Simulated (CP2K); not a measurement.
# C2H4F2 (1,1-difluoroethane): r2SCAN/TZV2P-MOLOPT-SCAN-GTH (core potential)

What is the energy change on altering one bond length of C2H4F2 (1,1-difluoroethane) at r2SCAN/TZV2P-MOLOPT-SCAN-GTH (core potential)? 

The calculation is run with CP2K 2026.2.

**The experiment to reproduce.**

From NIST CCCBDB, for the gas: dipole moment 2.27 D.

The runs below are set against these values where they give the same quantity.

## 1. Starting point

C2H4F2: 8 atoms, total charge 0, spin state singlet. As SMILES, `CC(F)F`. The coordinates come from a PBE0-D4/def2-TZVP relaxation.

Bond lengths: C1–C2 1.497 Å, C2–F3 1.361 Å, C2–F4 1.361 Å, C1–H5 1.091 Å, C1–H6 1.091 Å, C1–H7 1.090 Å, C2–H8 1.095 Å. Some angles: C1–C2–F3 110.3°, C1–C2–F4 110.3°, F3–C2–F4 107.0°, C1–C2–H8 114.0°, F3–C2–H8 107.5°, F4–C2–H8 107.5°, C2–C1–H5 109.4°, C2–C1–H6 109.9°, C2–C1–H7 109.9°, H5–C1–H6 109.3°.

## 2. A single-point energy at r2SCAN/TZV2P-MOLOPT-SCAN-GTH (core potential)

Contents of molecule.inp:

```
&FORCE_EVAL
   METHOD QUICKSTEP
   &DFT
      BASIS_SET_FILE_NAME BASIS_MOLOPT_UZH
      POTENTIAL_FILE_NAME POTENTIAL_UZH
      CHARGE 0
      MULTIPLICITY 1
      &QS
         METHOD GPW
         EPS_DEFAULT 1.0E-10
      &END QS
      &MGRID
         CUTOFF 550
         REL_CUTOFF 50
         NGRIDS 4
      &END MGRID
      &POISSON
         PERIODIC NONE
         POISSON_SOLVER MULTIPOLE
      &END POISSON
      &SCF
         SCF_GUESS ATOMIC
         EPS_SCF 1.0E-06
         MAX_SCF 40
         &OT ON
            MINIMIZER DIIS
            PRECONDITIONER FULL_ALL
         &END OT
         &OUTER_SCF
            EPS_SCF 1.0E-06
            MAX_SCF 8
         &END OUTER_SCF
      &END SCF
      &XC
         &XC_FUNCTIONAL
            &MGGA_X_R2SCAN
            &END MGGA_X_R2SCAN
            &MGGA_C_R2SCAN
            &END MGGA_C_R2SCAN
         &END XC_FUNCTIONAL
      &END XC
      &PRINT
         &MOMENTS
            PERIODIC F
            REFERENCE COM
            MAX_MOMENT 1
         &END MOMENTS
         &MO_CUBES
            NLUMO 5
            NHOMO -1
            WRITE_CUBE F
         &END MO_CUBES
         &HIRSHFELD OFF
         &END HIRSHFELD
      &END PRINT
   &END DFT
   &SUBSYS
      &CELL
         ABC [angstrom] 9 9.4 9.3
         PERIODIC NONE
      &END CELL
      &COORD
         UNIT bohr
         C      0.0062361     1.4694510     0.0440306
         C     -0.0982658    -1.3572013    -0.0154958
         F      1.7489415    -2.3496855     1.4722856
         F      0.3178519    -2.2149480    -2.4035427
         H      1.8545772     2.1011865    -0.6149169
         H     -0.2970649     2.1406818     1.9687167
         H     -1.4569788     2.2499079    -1.1791891
         H     -1.9012535    -2.1474848     0.6226648
      &END COORD
      &TOPOLOGY
         &CENTER_COORDINATES
         &END CENTER_COORDINATES
      &END TOPOLOGY
      &KIND C
         BASIS_SET TZV2P-MOLOPT-SCAN-GTH-q4
         POTENTIAL GTH-SCAN-q4
      &END KIND
      &KIND F
         BASIS_SET TZV2P-MOLOPT-SCAN-GTH-q7
         POTENTIAL GTH-SCAN-q7
      &END KIND
      &KIND H
         BASIS_SET TZV2P-MOLOPT-SCAN-GTH-q1
         POTENTIAL GTH-SCAN-q1
      &END KIND
   &END SUBSYS
&END FORCE_EVAL

&GLOBAL
   PROJECT molecule
   RUN_TYPE ENERGY
   PRINT_LEVEL MEDIUM
&END GLOBAL
```

Command:

```bash
$ OMP_NUM_THREADS=1 cp2k.psmp -i molecule.inp -o molecule.out
```

What it wrote:

```text
CP2K| version string:                                       CP2K version 2026.2
[...]
 GLOBAL| Method name                                                        CP2K
[...]
 GLOBAL| Run type                                                         ENERGY
[...]
 DFT| Spin restricted Kohn-Sham (RKS) calculation                            RKS
 DFT| Multiplicity                                                             1
[...]
 DFT| Charge                                                                   0
[...]
 FUNCTIONAL| MGGA_X_R2SCAN:
[...]
 FUNCTIONAL| MGGA_C_R2SCAN:
[...]
 QS| Method:                                                                 GPW
[...]
 QS| Density cutoff [a.u.]:                                                275.0
[...]
 QS| Relative density cutoff [a.u.]:                                        25.0
[...]
                             - Atoms:                                          8
[...]
                             - Spherical basis functions:                    172
[...]
 Number of electrons:                                                         26
[...]
     1 OT DIIS     0.15E+00    1.7     0.14346546       -58.6917443134 -5.87E+01
[...]
    32 OT DIIS     0.15E+00    2.1     0.00000072       -62.1775817185  1.76E-10
  *** SCF run converged in    32 steps ***
[...]
  Overlap energy of the core charge distribution:               0.00000099931728
  Self energy of the core charge distribution:               -162.07344890585611
  Core Hamiltonian energy:                                     46.61887589743838
  Hartree energy:                                              67.54064965124935
  Exchange-correlation energy:                                -14.26365936066341
  Total energy:                                               -62.17758171851450
[...]
                     Mulliken Population Analysis
 #  Atom  Element  Kind  Atomic population                           Net charge
       1     C        1          3.932160                              0.067840
       2     C        1          3.651407                              0.348593
       3     F        2          7.241365                             -0.241365
       4     F        2          7.241278                             -0.241278
       5     H        3          0.986113                              0.013887
       6     H        3          0.985694                              0.014306
       7     H        3          0.985816                              0.014184
       8     H        3          0.976166                              0.023834
 # Total charge                             26.000000                 -0.000000
[...]
  Dipole moment [Debye]
    X= -0.1377807E+01 Y=  0.1612788E+01 Z=  0.5648061E+00  Total=      2.1950951
[...]
 WARNING : did not converge in ot_eigensolver
 number of iterations          299  exceeded maximum
 current gradient / target gradient   7.2807579842204865E-004  /    1.0000000000000001E-005
[...]
 HOMO - LUMO gap [eV] :   10.449159
 ENERGY| Total FORCE_EVAL ( QS ) energy [hartree]            -62.177581718514503
[...]
```

Wall time 69 s (1 thread of Arm Neoverse V2, shared host); peak memory 1 GiB.

## 3. The distorted shape at the same level

Contents of molecule.xyz:

```xyz
8

C      0.480309     0.986682    -0.145536
C      0.425009    -0.509118    -0.177036
F      1.402509    -1.034318     0.610264
F      0.645209    -0.963018    -1.440736
H      1.458409     1.320982    -0.494236
H      0.319809     1.341882     0.872964
H     -0.293991     1.399682    -0.792836
H     -1.006100    -1.136400     0.329500
```

Contents of run.inp:

```
&GLOBAL
  PROJECT_NAME run
  RUN_TYPE ENERGY
  PRINT_LEVEL MEDIUM
&END
&FORCE_EVAL
  METHOD QS
  &DFT
    BASIS_SET_FILE_NAME BASIS_MOLOPT_UZH
    POTENTIAL_FILE_NAME POTENTIAL_UZH
    &QS
      METHOD GPW
      EPS_DEFAULT 1.0E-10
    &END
    &MGRID
      CUTOFF 550
      REL_CUTOFF 50
      NGRIDS 4
    &END
    &POISSON
      PERIODIC NONE
      POISSON_SOLVER MULTIPOLE
    &END
    &SCF
      SCF_GUESS ATOMIC
      EPS_SCF 1.0E-06
      MAX_SCF 30
      &OT
        MINIMIZER DIIS
        PRECONDITIONER FULL_ALL
      &END
      &OUTER_SCF
        EPS_SCF 1.0E-06
        MAX_SCF 8
      &END
    &END
    &XC
      &XC_FUNCTIONAL
        &MGGA_X_R2SCAN
        &END
        &MGGA_C_R2SCAN
        &END
      &END
    &END
    &PRINT
      &MOMENTS
        PERIODIC F
        REFERENCE COM
        MAX_MOMENT 1
      &END
      &MO_CUBES
        NLUMO 1
        NHOMO -1
        WRITE_CUBE F
      &END
      &HIRSHFELD OFF
      &END
    &END
  &END
  &SUBSYS
    &CELL
      ABC 9.5 9.5 9.3
      PERIODIC NONE
    &END
    &TOPOLOGY
      COORD_FILE_NAME molecule.xyz
      COORD_FILE_FORMAT XYZ
      &CENTER_COORDINATES
      &END
    &END
    &KIND C
      BASIS_SET TZV2P-MOLOPT-SCAN-GTH-q4
      POTENTIAL GTH-SCAN-q4
    &END
    &KIND F
      BASIS_SET TZV2P-MOLOPT-SCAN-GTH-q7
      POTENTIAL GTH-SCAN-q7
    &END
    &KIND H
      BASIS_SET TZV2P-MOLOPT-SCAN-GTH-q1
      POTENTIAL GTH-SCAN-q1
    &END
  &END
&END
```

Command:

```bash
$ OMP_NUM_THREADS=1 cp2k.psmp -i run.inp -o run.out
```

What it wrote (excerpt; [...] marks lines left out):

```text
CP2K| version string:                                       CP2K version 2026.2
[...]
 GLOBAL| Method name                                                        CP2K
[...]
 GLOBAL| Run type                                                         ENERGY
[...]
 DFT| Spin restricted Kohn-Sham (RKS) calculation                            RKS
 DFT| Multiplicity                                                             1
[...]
 DFT| Charge                                                                   0
[...]
 FUNCTIONAL| MGGA_X_R2SCAN:
[...]
 FUNCTIONAL| MGGA_C_R2SCAN:
[...]
 QS| Method:                                                                 GPW
[...]
 QS| Density cutoff [a.u.]:                                                275.0
[...]
 QS| Relative density cutoff [a.u.]:                                        25.0
[...]
                             - Atoms:                                          8
[...]
                             - Spherical basis functions:                    172
[...]
 Number of electrons:                                                         26
[...]
     1 OT DIIS     0.15E+00    1.9     0.15794598       -58.2888539269 -5.83E+01
[...]
     2 OT DIIS     0.15E+00    2.3     0.00000074       -62.1073569253 -8.90E-09
  *** SCF run converged in     2 steps ***
[...]
  Overlap energy of the core charge distribution:               0.00000077521914
  Self energy of the core charge distribution:               -162.07344890585611
  Core Hamiltonian energy:                                     46.22856156185819
  Hartree energy:                                              67.85123078188064
  Exchange-correlation energy:                                -14.11370113840751
  Total energy:                                               -62.10735692530564
[...]
                     Mulliken Population Analysis
 #  Atom  Element  Kind  Atomic population                           Net charge
       1     C        1          3.874642                              0.125358
       2     C        1          3.882849                              0.117151
       3     F        2          7.204348                             -0.204348
       4     F        2          7.204110                             -0.204110
[...]
 HOMO - LUMO gap [eV] :    6.338949
 ENERGY| Total FORCE_EVAL ( QS ) energy [hartree]            -62.107356925305638
[...]
```

Wall time 76 s (1 thread of Arm Neoverse V2, shared host); peak memory 1 GiB.

## 4. Summary of results

At r2SCAN/TZV2P-MOLOPT-SCAN-GTH (core potential):

| quantity | value |
| --- | --- |
| first shape: total energy | -62.17758 Eh |
| first shape: dipole moment | 2.20 D |
| first shape: HOMO energy | -8.28 eV |
| first shape: LUMO energy | 2.17 eV |
| first shape: HOMO–LUMO gap | 10.45 eV |
| distorted shape: total energy | -62.10736 Eh |
| distorted shape: dipole moment | 2.03 D |
| distorted shape: HOMO energy | -7.54 eV |
| distorted shape: LUMO energy | -1.21 eV |
| distorted shape: HOMO–LUMO gap | 6.34 eV |
| energy change with the C2–H8 bond stretched from 1.095 to 1.643 Å | 1.911 eV |

In words: With the C2–H8 bond stretched from 1.095 to 1.643 Å the energy rises by 1.91 eV (184 kJ/mol). The first shape isn't relaxed at this level, so the change isn't measured from a minimum. Experiment gives 2.27 D for the dipole moment (NIST CCCBDB), so the computed value is 0.07 D (3 %) too low.
